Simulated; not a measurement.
# C₄H₆F₂: a spread of methods and bases

How do the results and run time of C₄H₆F₂ respond when the settings are drawn wide?

Method: the settings change from run to run; program: unnamed code, Gaussian basis.

## (1) The molecule

The structure was relaxed beforehand with PBE0-D4 in a triple-zeta def2 set.

SMILES `F[C@@H]1CC[C@H]1F`, 12 atoms, charge 0, spin multiplicity 1.

Atoms are counted from 1 here; the program's logs count them from 0.

Bond lengths: F1–C2 1.370 Å, C2–C3 1.530 Å, C2–C5 1.517 Å, C2–H7 1.094 Å, C3–C4 1.545 Å, C3–H8 1.091 Å, C3–H9 1.088 Å, C4–C5 1.530 Å, C4–H10 1.088 Å, C4–H11 1.091 Å, C5–F6 1.370 Å, C5–H12 1.094 Å. Angles: F1–C2–C3 118.0°, F1–C2–C5 117.8°, F1–C2–H7 108.6°, C3–C2–C5 88.2°, C3–C2–H7 112.3°, C5–C2–H7 110.8°, C2–C3–C4 87.2°, C2–C3–H8 110.3°, C2–C3–H9 117.8°, C4–C3–H8 111.7°, C4–C3–H9 118.5°, H8–C3–H9 109.6°, C3–C4–C5 87.2°, C3–C4–H10 118.5°, C3–C4–H11 111.7°, C5–C4–H10 117.8°, C5–C4–H11 110.3°, H10–C4–H11 109.6° and more.

As a file:

```xyz
12

F    -1.5657    1.3279    0.9210
C    -0.3572    0.7793    0.5829
C    -0.0305    0.6217   -0.9038
C     0.6700   -0.7038   -0.5323
C    -0.1974   -0.7224    0.7283
F     0.3610   -1.1954    1.8860
H     0.4306    1.3087    1.1274
H    -0.9431    0.4495   -1.4766
H     0.5570    1.4044   -1.3795
H     0.5871   -1.5451   -1.2174
H     1.7174   -0.5472   -0.2698
H    -1.1521   -1.2325    0.5680
```

## (2) B97M-V/def2-SVP

Set apart from the defaults: charge -1, multiplicity 2, the search for lower states set to light.

in.yaml

```yaml
crystal:
  periodic: [false, false, false]
  atoms:
    - {symbol: F, position_ang: [-1.565696, 1.327919, 0.920961]}
    - {symbol: C, position_ang: [-0.357199, 0.779259, 0.582893]}
    - {symbol: C, position_ang: [-0.030528, 0.621740, -0.903833]}
    - {symbol: C, position_ang: [0.670039, -0.703792, -0.532324]}
    - {symbol: C, position_ang: [-0.197403, -0.722431, 0.728265]}
    - {symbol: F, position_ang: [0.360996, -1.195450, 1.885951]}
    - {symbol: H, position_ang: [0.430568, 1.308684, 1.127402]}
    - {symbol: H, position_ang: [-0.943061, 0.449456, -1.476563]}
    - {symbol: H, position_ang: [0.556956, 1.404367, -1.379547]}
    - {symbol: H, position_ang: [0.587062, -1.545093, -1.217358]}
    - {symbol: H, position_ang: [1.717408, -0.547200, -0.269812]}
    - {symbol: H, position_ang: [-1.152143, -1.232460, 0.567963]}
basis:
  gaussian: {orbitals: def2-SVP}
total_charge: -1
magnetization: {spin_polarized: true, initial_magnetization: 1}
hamiltonian: {xc: {name: B97M-V}}
scf: {lower_state_search: light}
```

Run with:

```sh
> dft run in.yaml --threads 4 --pin off --events-out ev --progress --plain --max-ram 10444MiB
```

The log of the run, shortened:

```text
Functional definition: B97M-V
  name "B97M-V"
  cite "Mardirossian & Head-Gordon, J. Chem. Phys. 142, 074111 (2015) doi:10.1063/1.4907719"
  cite "Becke, J. Chem. Phys. 107, 8554 (1997) doi:10.1063/1.475007"
  cite "Vydrov & Van Voorhis, J. Chem. Phys. 133, 244103 (2010) doi:10.1063/1.3521275"
  # Of w^i u^j: cxij and so on, Table III.
[...]
  gx(w, u) = cx00 + cx01*u + cx02*u^2 + (cx10 + cx11*u)*w
  gss(w, u) = css00 + css02*u^2 + css10*w + (css32*w^3 + css42*w^4)*u^2
  gos(w, u) = cos00 + cos01*u + cos03*u^3 + cos10*w + cos32*w^3*u^2
[...]
      + integral(e_c_pw_mod_opposite_spin*gos(b97_w_opposite, b97_u_opposite)) + vv10(b, c)
1276 factors; their error is unknown
[...]
mean field -9666.19687069 eV, -355.2261830144 hartree, gradient 4.8e-5 eV, S^2 0.751040; 4 other end points of the search recorded, 0 dependent functions left out
reference -9666.19692046 eV, -355.2261848434 hartree; 25, 24 occupied and 89, 90 virtual orbitals, 1276 factors
Total energy: -9666.19692046 eV, -355.2261848434 hartree
```

It took 6 s on 4 threads of AMD EPYC 9R45, shared host.

⟨S²⟩ 0.751.

## (3) B3LYP5/def2-TZVP

Options: charge -1, multiplicity 2, coordinates scaled by 1.12.

in.yaml

```yaml
crystal:
  periodic: [false, false, false]
  atoms:
    - {symbol: F, position_ang: [-1.753580, 1.487269, 1.031477]}
    - {symbol: C, position_ang: [-0.400063, 0.872770, 0.652840]}
    - {symbol: C, position_ang: [-0.034192, 0.696349, -1.012293]}
    - {symbol: C, position_ang: [0.750444, -0.788247, -0.596203]}
    - {symbol: C, position_ang: [-0.221091, -0.809122, 0.815657]}
    - {symbol: F, position_ang: [0.404316, -1.338904, 2.112266]}
    - {symbol: H, position_ang: [0.482236, 1.465726, 1.262690]}
    - {symbol: H, position_ang: [-1.056228, 0.503391, -1.653750]}
    - {symbol: H, position_ang: [0.623790, 1.572891, -1.545093]}
    - {symbol: H, position_ang: [0.657509, -1.730504, -1.363441]}
    - {symbol: H, position_ang: [1.923497, -0.612864, -0.302189]}
    - {symbol: H, position_ang: [-1.290400, -1.380355, 0.636118]}
basis:
  gaussian: {orbitals: def2-TZVP}
total_charge: -1
magnetization: {spin_polarized: true, initial_magnetization: 1}
hamiltonian: {xc: {name: B3LYP5}}
output: {forces: true}
```

Launched as before.

The log of the run, shortened:

```text
Functional definition: B3LYP5
  name "B3LYP5"
  cite "Stephens, Devlin, Chabalowski & Frisch, J. Phys. Chem. 98, 11623 (1994) doi:10.1021/j100096a001"
  cite "Becke, Phys. Rev. A 38, 3098 (1988) doi:10.1103/PhysRevA.38.3098"
  cite "Lee, Yang & Parr, Phys. Rev. B 37, 785 (1988) doi:10.1103/PhysRevB.37.785"
  cite "Vosko, Wilk & Nusair, Can. J. Phys. 58, 1200 (1980) doi:10.1139/p80-159"
[...]
1296 factors; their error is unknown
[...]
mean field -9672.94151383 eV, -355.4740440780 hartree, gradient 6.6e-7 eV, S^2 0.751891; 8 other end points of the search recorded, 0 dependent functions left out
[...]
reference -9672.94179684 eV, -355.4740544785 hartree; 25, 24 occupied and 197, 198 virtual orbitals, 1296 factors
Total energy: -9672.94179684 eV, -355.4740544785 hartree
Atom 0 at    -1.753580     1.487269     1.031477 Å, force     1.000266    -0.314910    -0.039688 eV/Å
[...]
Atom 2 at    -0.034192     0.696349    -1.012293 Å, force    -0.358930    -0.879905     1.794965 eV/Å
Atom 3 at     0.750444    -0.788247    -0.596203 Å, force    -1.032219     1.041553     1.405240 eV/Å
Atom 4 at    -0.221091    -0.809122     0.815657 Å, force    -0.596072     2.523660    -3.278871 eV/Å
Atom 5 at     0.404316    -1.338904     2.112266 Å, force    -0.642392     0.273165    -0.783212 eV/Å
Atom 6 at     0.482236     1.465726     1.262690 Å, force    -2.474246    -0.866434    -1.308289 eV/Å
Atom 7 at    -1.056228     0.503391    -1.653750 Å, force     2.612957     0.397607     1.515613 eV/Å
Atom 8 at     0.623790     1.572891    -1.545093 Å, force    -1.127102    -1.192677     0.922995 eV/Å
Atom 9 at     0.657509    -1.730504    -1.363441 Å, force     0.140334     1.307540     1.347558 eV/Å
Atom 10 at     1.923497    -0.612864    -0.302189 Å, force    -2.904744    -0.363602    -0.844202 eV/Å
Atom 11 at    -1.290400    -1.380355     0.636118 Å, force     2.676122     0.843130     0.843816 eV/Å
Dipole moment:    -0.008403     0.000933     0.019263 e Å
```

Wall time 6.5 s (4 threads of AMD EPYC 9R45, shared host); peak memory 0.77 GiB.

Largest force 4.180 eV/Å, ⟨S²⟩ 0.752.

## (4) CCSD/def2-mTZVPP

Options: finite nuclei, a point charge of -1.00 e beside it, 1 DIIS vectors, the search for lower states set to off.

in.yaml

```yaml
crystal:
  periodic: [false, false, false]
  atoms:
    - {symbol: F, position_ang: [-1.565696, 1.327919, 0.920961]}
    - {symbol: C, position_ang: [-0.357199, 0.779259, 0.582893]}
    - {symbol: C, position_ang: [-0.030528, 0.621740, -0.903833]}
    - {symbol: C, position_ang: [0.670039, -0.703792, -0.532324]}
    - {symbol: C, position_ang: [-0.197403, -0.722431, 0.728265]}
    - {symbol: F, position_ang: [0.360996, -1.195450, 1.885951]}
    - {symbol: H, position_ang: [0.430568, 1.308684, 1.127402]}
    - {symbol: H, position_ang: [-0.943061, 0.449456, -1.476563]}
    - {symbol: H, position_ang: [0.556956, 1.404367, -1.379547]}
    - {symbol: H, position_ang: [0.587062, -1.545093, -1.217358]}
    - {symbol: H, position_ang: [1.717408, -0.547200, -0.269812]}
    - {symbol: H, position_ang: [-1.152143, -1.232460, 0.567963]}
basis:
  gaussian: {orbitals: def2-mTZVPP, nuclear_model: gaussian, point_charges: [{charge: -1.00, position_ang: [6.076, -0.270, -0.823]}]}
hamiltonian: {xc: {name: HF}}
correlation: {method: ccsd, diis_vectors: 1}
scf: {lower_state_search: off}
```

Launched as before.

The log of the run, shortened:

```text
Functional definition: HF
  name "HF"
  cite "Fock, Z. Phys. 61, 126 (1930) doi:10.1007/BF01340294"
  parent pbe
[...]
1406 factors; integrals over basis functions are off by at most 1.2e-3 eV
[...]
mean field -9631.40511970 eV, -353.9476097480 hartree, gradient 6.7e-7 eV, S^2 0.000000; 0 other end points of the search recorded, 0 dependent functions left out
6 core orbitals not correlated: weight in the atoms' cores, before any rotation towards them, 1.000 or more for the frozen orbitals, at most 0.000 for the correlated occupied ones
reference -9631.40511970 eV, -353.9476097480 hartree; 18, 18 occupied and 130, 130 virtual orbitals, 1406 factors
second order -27.03034591 eV of doubles, -0.00000000 eV of singles
cycle   1  -27.27339620 eV  change   -2.4e-1 eV  update   1.1e-1
[...]
cycle  11  -28.06584738 eV  change   -1.4e-5 eV  update   2.3e-5
Total energy: -9659.47096708 eV, -354.9790106157 hartree
Checks for a lower state left out: stability, starts, cluster_reference, orbital_swaps, neighbouring_geometries, increment
```

Run time: 4.1 s. Hardware: 4 threads of AMD EPYC 9R45, shared host; peak memory 1.4 GiB.

T1 0.011.

## (5) RPBE/def2-SVP

This run has coordinates scaled by 1.12, density fitting with def2-universal-jkfit, D3(BJ) dispersion.

in.yaml

```yaml
crystal:
  periodic: [false, false, false]
  atoms:
    - {symbol: F, position_ang: [-1.753580, 1.487269, 1.031477]}
    - {symbol: C, position_ang: [-0.400063, 0.872770, 0.652840]}
    - {symbol: C, position_ang: [-0.034192, 0.696349, -1.012293]}
    - {symbol: C, position_ang: [0.750444, -0.788247, -0.596203]}
    - {symbol: C, position_ang: [-0.221091, -0.809122, 0.815657]}
    - {symbol: F, position_ang: [0.404316, -1.338904, 2.112266]}
    - {symbol: H, position_ang: [0.482236, 1.465726, 1.262690]}
    - {symbol: H, position_ang: [-1.056228, 0.503391, -1.653750]}
    - {symbol: H, position_ang: [0.623790, 1.572891, -1.545093]}
    - {symbol: H, position_ang: [0.657509, -1.730504, -1.363441]}
    - {symbol: H, position_ang: [1.923497, -0.612864, -0.302189]}
    - {symbol: H, position_ang: [-1.290400, -1.380355, 0.636118]}
basis:
  gaussian: {orbitals: def2-SVP, fitting: {mean_field: def2-universal-jkfit}}
hamiltonian: {xc: {name: RPBE}, dispersion: d3bj}
output: {forces: true}
```

Same command.

The log of the run, shortened:

```text
Functional definition: RPBE
  name "RPBE"
  cite "Hammer, Hansen & Nørskov, Phys. Rev. B 59, 7413 (1999) doi:10.1103/PhysRevB.59.7413"
  cite "Perdew, Burke & Ernzerhof, Phys. Rev. Lett. 77, 3865 (1996) doi:10.1103/PhysRevLett.77.3865"
[...]
562 factors; integrals over basis functions are off by at most 3.0e-1 eV
[...]
mean field -9668.35692237 eV, -355.3055634495 hartree, gradient 2.3e-5 eV, S^2 0.000000; 0 other end points of the search recorded, 0 dependent functions left out
[...]
reference -9668.35695250 eV, -355.3055645565 hartree; 24, 24 occupied and 90, 90 virtual orbitals, 562 factors
Total energy: -9669.31901505 eV, -355.3409197032 hartree
Atom 0 at    -1.753580     1.487269     1.031477 Å, force     3.250559    -1.581990    -0.980961 eV/Å
Atom 1 at    -0.400063     0.872770     0.652840 Å, force     0.098520    -0.496154    -0.236730 eV/Å
Atom 2 at    -0.034192     0.696349    -1.012293 Å, force    -0.313684    -0.664962     0.797526 eV/Å
Atom 3 at     0.750444    -0.788247    -0.596203 Å, force    -0.343185     0.741331     0.713627 eV/Å
Atom 4 at    -0.221091    -0.809122     0.815657 Å, force     0.123885     0.470306    -0.274531 eV/Å
Atom 5 at     0.404316    -1.338904     2.112266 Å, force    -1.445784     1.371989    -3.171527 eV/Å
Atom 6 at     0.482236     1.465726     1.262690 Å, force    -2.077583    -1.286442    -1.325927 eV/Å
Atom 7 at    -1.056228     0.503391    -1.653750 Å, force     2.264695     0.370651     1.510234 eV/Å
Atom 8 at     0.623790     1.572891    -1.545093 Å, force    -1.376428    -1.973918     1.323016 eV/Å
Atom 9 at     0.657509    -1.730504    -1.363441 Å, force     0.047510     2.128459     1.734528 eV/Å
Atom 10 at     1.923497    -0.612864    -0.302189 Å, force    -2.662058    -0.324404    -0.596038 eV/Å
Atom 11 at    -1.290400    -1.380355     0.636118 Å, force     2.433552     1.245136     0.506782 eV/Å
Dipole moment:     0.227315    -0.026447    -0.523008 e Å
```

Wall time 0.35 s (4 threads of AMD EPYC 9R45, shared host).

Largest force 3.746 eV/Å, dipole 2.74 D.

(Continued in part 2 of 2.)
